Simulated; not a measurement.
According to plane-wave PAW r²SCAN, MgTe in the zinc blende structure (F-43m) relaxes to a = 6.467 Å. Mg has 4 nearest neighbours from 2.80 Å (tetrahedral); Te has 4 nearest neighbours from 2.80 Å (tetrahedral). Its formation energy from the elements is -1.06 eV/atom, with no fitted shifts.

The Kohn–Sham gap is 3.11 eV (direct). The valence maximum lies at Γ and the conduction minimum at Γ.

Measured, for comparison: gap (eV) 3.67 [0 K or low temperature; 2 K; as given in arXiv:1206.3780] against 3.11 (no spin–orbit coupling). The calculation is for a static lattice.

Symmetry was held in the r²SCAN relaxation. The references are the lowest solids computed at this level, not always the standard phases. Spin–orbit coupling is left out wherever it is not named.

Potentials: the earlier of the program's two PAW sets. The files were generated under PBE; for other functionals the program regenerates the frozen cores, and for LDA and PBEsol the local potential too.
